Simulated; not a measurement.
# C₃H₅NS: single points with varied inputs

Aim: run C₃H₅NS under a spread of inputs, and see what each costs and gives.

Method: the settings change from run to run; program: unnamed code, Gaussian basis.

## Step 1: The molecule

An earlier PBE0-D4 in a triple-zeta def2 set relaxation fixed the geometry.

SMILES `C#CSCN`, 10 atoms, charge 0, spin multiplicity 1.

Atoms are counted from 1 here; the program's logs count them from 0.

Bond lengths: C1–C2 1.207 Å, C1–H6 1.064 Å, C2–S3 1.672 Å, S3–C4 1.867 Å, C4–N5 1.415 Å, C4–H7 1.092 Å, C4–H8 1.089 Å, N5–H9 1.013 Å, N5–H10 1.012 Å. Angles: C2–C1–H6 178.7°, C1–C2–S3 179.0°, C2–S3–C4 98.6°, S3–C4–N5 117.1°, S3–C4–H7 102.7°, S3–C4–H8 106.1°, N5–C4–H7 111.1°, N5–C4–H8 110.4°, H7–C4–H8 108.9°, C4–N5–H9 111.3°, C4–N5–H10 112.1°, H9–N5–H10 108.3°.

## Step 2: revPBE/6-31G*

Set apart from the defaults: charge +1, multiplicity 2, density fitting with def2-universal-jkfit, high accuracy.

Contents of in.yaml:

```yaml
crystal:
  periodic: [false, false, false]
  atoms:
    - {symbol: C, position_ang: [-0.581829, -0.040640, 2.381191]}
    - {symbol: C, position_ang: [-0.128542, -0.666046, 1.453968]}
    - {symbol: S, position_ang: [0.524202, -1.518322, 0.172586]}
    - {symbol: C, position_ang: [-0.007236, -0.388384, -1.215702]}
    - {symbol: N, position_ang: [0.446062, 0.951444, -1.165155]}
    - {symbol: H, position_ang: [-0.991194, 0.489809, 3.207885]}
    - {symbol: H, position_ang: [0.375482, -0.899826, -2.100918]}
    - {symbol: H, position_ang: [-1.095981, -0.421275, -1.231551]}
    - {symbol: H, position_ang: [0.086444, 1.430914, -0.349031]}
    - {symbol: H, position_ang: [1.455791, 1.011129, -1.150373]}
basis:
  gaussian: {orbitals: "6-31G*", fitting: {mean_field: def2-universal-jkfit}}
total_charge: 1
magnetization: {spin_polarized: true, initial_magnetization: 1}
hamiltonian: {xc: {name: revPBE}}
accuracy: high
output: {forces: true}
```

Command:

```bash
dft run in.yaml --threads 4 --pin off --events-out ev --progress --plain --max-ram 10444MiB
```

The log of the run, cut to the lines that bear on the results:

```text
Functional definition: revPBE
  name "revPBE"
  cite "Zhang & Yang, Phys. Rev. Lett. 80, 890 (1998) doi:10.1103/PhysRevLett.80.890"
  cite "Perdew, Burke & Ernzerhof, Phys. Rev. Lett. 77, 3865 (1996) doi:10.1103/PhysRevLett.77.3865"
[...]
520 factors; integrals over basis functions are off by at most 7.8e-2 eV
[...]
mean field -15503.55066310 eV, -569.7449781850 hartree, gradient 3.2e-8 eV, S^2 0.755276; 4 other end points of the search recorded, 0 dependent functions left out
[...]
reference -15503.55066640 eV, -569.7449783063 hartree; 23, 22 occupied and 66, 67 virtual orbitals, 520 factors
Total energy: -15503.55066640 eV, -569.7449783063 hartree
Atom 0 at    -0.581829    -0.040640     2.381191 Å, force    -0.951678     1.235227     1.991865 eV/Å
Atom 1 at    -0.128542    -0.666046     1.453968 Å, force     1.286562    -1.917966    -2.463436 eV/Å
Atom 2 at     0.524202    -1.518322     0.172586 Å, force     0.262465     0.072117     1.049675 eV/Å
Atom 3 at    -0.007236    -0.388384    -1.215702 Å, force    -0.809234     0.080534    -1.265850 eV/Å
Atom 4 at     0.446062     0.951444    -1.165155 Å, force     0.311229    -0.623118     0.591103 eV/Å
Atom 5 at    -0.991194     0.489809     3.207885 Å, force    -0.237475     0.319547     0.513425 eV/Å
Atom 6 at     0.375482    -0.899826    -2.100918 Å, force     0.148406    -0.165045    -0.321810 eV/Å
Atom 7 at    -1.095981    -0.421275    -1.231551 Å, force    -0.386526    -0.055272    -0.018832 eV/Å
Atom 8 at     0.086444     1.430914    -0.349031 Å, force    -0.391033     0.715981     0.243652 eV/Å
Atom 9 at     1.455791     1.011129    -1.150373 Å, force     0.767282     0.337994    -0.319791 eV/Å
Dipole moment:    -0.050803     0.288745     0.160383 e Å
```

Wall time 4.2 s (4 threads, shared host).

Largest force 3.377 eV/Å, ⟨S²⟩ 0.755.

## Step 3: B2PLYP/6-31++G**

This run has charge -1, multiplicity 2, atoms shaken by 0.03 Å.

Contents of in.yaml:

```yaml
crystal:
  periodic: [false, false, false]
  atoms:
    - {symbol: C, position_ang: [-0.583286, -0.073407, 2.344235]}
    - {symbol: C, position_ang: [-0.100683, -0.657634, 1.456273]}
    - {symbol: S, position_ang: [0.509146, -1.503581, 0.127612]}
    - {symbol: C, position_ang: [-0.023570, -0.396396, -1.213612]}
    - {symbol: N, position_ang: [0.428983, 0.961940, -1.174447]}
    - {symbol: H, position_ang: [-0.961122, 0.494238, 3.228788]}
    - {symbol: H, position_ang: [0.319658, -0.893150, -2.128758]}
    - {symbol: H, position_ang: [-1.099220, -0.441289, -1.215563]}
    - {symbol: H, position_ang: [0.121870, 1.389613, -0.367350]}
    - {symbol: H, position_ang: [1.420721, 1.001929, -1.093055]}
basis:
  gaussian: {orbitals: "6-31++G**"}
total_charge: -1
magnetization: {spin_polarized: true, initial_magnetization: 1}
hamiltonian: {xc: {name: B2PLYP}}
```

The command is unchanged.

The log of the run, cut to the lines that bear on the results:

```text
Functional definition: B2PLYP
  name "B2PLYP"
  cite "Grimme, J. Chem. Phys. 124, 034108 (2006) doi:10.1063/1.2148954"
  cite "Becke, Phys. Rev. A 38, 3098 (1988) doi:10.1103/PhysRevA.38.3098"
  cite "Lee, Yang & Parr, Phys. Rev. B 37, 785 (1988) doi:10.1103/PhysRevB.37.785"
[...]
1161 factors; integrals over basis functions are off by at most 1.2e-3 eV
[...]
a density is far from that of the atoms, so the factors are made again for it
1227 factors; integrals over basis functions are off by at most 1.4e-3 eV
[...]
mean field -15499.22533298 eV, -569.5860252349 hartree, gradient 8.0e-6 eV, S^2 0.750171; 10 other end points of the search recorded, 0 dependent functions left out
9 core orbitals not correlated: weight in the atoms' cores, before any rotation towards them, 1.000 or more for the frozen orbitals, at most 0.000 for the correlated occupied ones
reference -15499.22545612 eV, -569.5860297601 hartree; 15, 14 occupied and 105, 106 virtual orbitals, 1227 factors
second order -23.89209633 eV of doubles, -0.00000000 eV of singles
Total energy: -15505.67632213 eV, -569.8230947134 hartree
```

Run time: 33 s. Hardware: 4 threads, shared host; peak memory 0.57 GiB.

⟨S²⟩ 0.750.

## Step 4: SVWN5/def2-TZVPD

Set apart from the defaults: atoms shaken by 0.03 Å.

Contents of in.yaml:

```yaml
crystal:
  periodic: [false, false, false]
  atoms:
    - {symbol: C, position_ang: [-0.488750, -0.087776, 2.388329]}
    - {symbol: C, position_ang: [-0.088930, -0.686149, 1.415939]}
    - {symbol: S, position_ang: [0.542662, -1.518206, 0.174826]}
    - {symbol: C, position_ang: [0.003120, -0.366987, -1.191368]}
    - {symbol: N, position_ang: [0.422364, 0.929414, -1.142055]}
    - {symbol: H, position_ang: [-0.960425, 0.437619, 3.241844]}
    - {symbol: H, position_ang: [0.412379, -0.930307, -2.051478]}
    - {symbol: H, position_ang: [-1.048550, -0.485681, -1.237504]}
    - {symbol: H, position_ang: [0.075892, 1.421189, -0.314069]}
    - {symbol: H, position_ang: [1.447453, 0.958919, -1.180952]}
basis:
  gaussian: {orbitals: def2-TZVPD}
hamiltonian: {xc: {name: SVWN5}}
```

Same command.

The log of the run:

```text
Functional definition: SVWN5
  name "SVWN5"
  cite "Dirac, Proc. Camb. Phil. Soc. 26, 376 (1930) doi:10.1017/S0305004100016108"
  cite "Slater, Phys. Rev. 81, 385 (1951) doi:10.1103/PhysRev.81.385"
  cite "Vosko, Wilk & Nusair, Can. J. Phys. 58, 1200 (1980) doi:10.1139/p80-159"
  exchange = slater_x
  correlation = vwn5_c
1249 factors; their error is unknown
mean field evaluation 1: about -15419.3352 eV, gradient 9.5e1 eV
mean field evaluation 2: about -15329.1060 eV, gradient 2.0e2 eV
mean field evaluation 4: about -15434.9422 eV, gradient 4.0e1 eV
mean field evaluation 8: about -15439.1399 eV, gradient 3.7e-1 eV
mean field evaluation 16: about -15439.1077 eV, gradient 1.0e-3 eV
mean field -15439.10765881 eV, -567.3767414582 hartree, gradient 1.2e-5 eV, S^2 0.000000; 0 other end points of the search recorded, 0 dependent functions left out
reference -15439.10771303 eV, -567.3767434507 hartree; 23, 23 occupied and 216, 216 virtual orbitals, 1249 factors
Total energy: -15439.10771303 eV, -567.3767434507 hartree
```

Run time: 2.2 s. Hardware: 4 threads, shared host.

## Step 5: r2SCAN/aug-cc-pVDZ

This run has D3(BJ) with three-body dispersion, high accuracy.

Contents of in.yaml:

```yaml
crystal:
  periodic: [false, false, false]
  atoms:
    - {symbol: C, position_ang: [-0.581829, -0.040640, 2.381191]}
    - {symbol: C, position_ang: [-0.128542, -0.666046, 1.453968]}
    - {symbol: S, position_ang: [0.524202, -1.518322, 0.172586]}
    - {symbol: C, position_ang: [-0.007236, -0.388384, -1.215702]}
    - {symbol: N, position_ang: [0.446062, 0.951444, -1.165155]}
    - {symbol: H, position_ang: [-0.991194, 0.489809, 3.207885]}
    - {symbol: H, position_ang: [0.375482, -0.899826, -2.100918]}
    - {symbol: H, position_ang: [-1.095981, -0.421275, -1.231551]}
    - {symbol: H, position_ang: [0.086444, 1.430914, -0.349031]}
    - {symbol: H, position_ang: [1.455791, 1.011129, -1.150373]}
basis:
  gaussian: {orbitals: aug-cc-pVDZ}
hamiltonian: {xc: {name: r2SCAN}, dispersion: d3bjatm}
accuracy: high
output: {forces: true}
```

The command is unchanged.

The log of the run, cut to the lines that bear on the results:

```text
Functional definition: r2SCAN
  name "r2SCAN"
  cite "Furness, Kaplan, Ning, Perdew & Sun, J. Phys. Chem. Lett. 11, 8208 (2020) doi:10.1021/acs.jpclett.0c02405"
  cite "Furness, Kaplan, Ning, Perdew & Sun, J. Phys. Chem. Lett. 11, 9248 (2020) doi:10.1021/acs.jpclett.0c03077"
  parent r2scan
[...]
3185 factors; integrals over basis functions are off by at most 3.7e-9 eV
[...]
mean field -15512.80668137 eV, -570.0851305821 hartree, gradient 2.0e-8 eV, S^2 0.000000; 0 other end points of the search recorded, 0 dependent functions left out
[...]
reference -15512.80668390 eV, -570.0851306754 hartree; 23, 23 occupied and 141, 141 virtual orbitals, 3185 factors
Total energy: -15512.87060661 eV, -570.0874797917 hartree
Atom 0 at    -0.581829    -0.040640     2.381191 Å, force    -0.535213     0.768147     1.085662 eV/Å
Atom 1 at    -0.128542    -0.666046     1.453968 Å, force     0.426086    -0.633926    -0.858488 eV/Å
Atom 2 at     0.524202    -1.518322     0.172586 Å, force     0.356732    -0.589677     0.026233 eV/Å
Atom 3 at    -0.007236    -0.388384    -1.215702 Å, force    -0.101271     0.110206    -0.241220 eV/Å
Atom 4 at     0.446062     0.951444    -1.165155 Å, force    -0.093151     0.182649    -0.246820 eV/Å
Atom 5 at    -0.991194     0.489809     3.207885 Å, force    -0.090182     0.110536     0.185810 eV/Å
Atom 6 at     0.375482    -0.899826    -2.100918 Å, force     0.100423    -0.092792    -0.193078 eV/Å
Atom 7 at    -1.095981    -0.421275    -1.231551 Å, force    -0.248091     0.015088     0.006956 eV/Å
Atom 8 at     0.086444     1.430914    -0.349031 Å, force    -0.056047     0.112386     0.201276 eV/Å
Atom 9 at     1.455791     1.011129    -1.150373 Å, force     0.240715     0.017384     0.033669 eV/Å
Dipole moment:     0.010731     0.217817    -0.121632 e Å
```

Wall time 13 s (4 threads, shared host); peak memory 0.79 GiB.

Largest force 1.434 eV/Å, dipole 1.20 D.

## Step 6: revPBE0/cc-pVTZ

Options: charge +1, multiplicity 2, coordinates scaled by 1.25, a grid of angular degree 11, a point charge of -1.00 e beside it.

Contents of in.yaml:

```yaml
crystal:
  periodic: [false, false, false]
  atoms:
    - {symbol: C, position_ang: [-0.727286, -0.050800, 2.976489]}
    - {symbol: C, position_ang: [-0.160677, -0.832558, 1.817459]}
    - {symbol: S, position_ang: [0.655253, -1.897902, 0.215732]}
    - {symbol: C, position_ang: [-0.009045, -0.485480, -1.519627]}
    - {symbol: N, position_ang: [0.557577, 1.189305, -1.456443]}
    - {symbol: H, position_ang: [-1.238993, 0.612261, 4.009856]}
    - {symbol: H, position_ang: [0.469353, -1.124783, -2.626147]}
    - {symbol: H, position_ang: [-1.369976, -0.526594, -1.539438]}
    - {symbol: H, position_ang: [0.108055, 1.788642, -0.436289]}
    - {symbol: H, position_ang: [1.819738, 1.263911, -1.437966]}
basis:
  gaussian: {orbitals: cc-pVTZ, final_grid: {core_spheres: 5, valence_spheres: 4, degree: 11}, point_charges: [{charge: -1.00, position_ang: [5.660, 0.748, -0.868]}]}
total_charge: 1
magnetization: {spin_polarized: true, initial_magnetization: 1}
hamiltonian: {xc: {name: revPBE0}}
```

Same command.

The log of the run, cut to the lines that bear on the results:

```text
Functional definition: revPBE0
  name "revPBE0"
  cite "Zhang & Yang, Phys. Rev. Lett. 80, 890 (1998) doi:10.1103/PhysRevLett.80.890"
  cite "Adamo & Barone, J. Chem. Phys. 110, 6158 (1999) doi:10.1063/1.478522"
  cite "Perdew, Burke & Ernzerhof, Phys. Rev. Lett. 77, 3865 (1996) doi:10.1103/PhysRevLett.77.3865"
[...]
1281 factors; their error is unknown
[...]
mean field -15497.49198311 eV, -569.5223258020 hartree, gradient 2.0e-5 eV, S^2 0.897632; 6 other end points of the search recorded, 0 dependent functions left out
reference -15497.49201923 eV, -569.5223271292 hartree; 23, 22 occupied and 201, 202 virtual orbitals, 1281 factors
Total energy: -15497.49201923 eV, -569.5223271292 hartree
```

Wall time 15 s (4 threads, shared host); peak memory 0.87 GiB.

⟨S²⟩ 0.898. The spin excess of 0.15 shows a contaminated determinant.

[end of part 1 of 2]
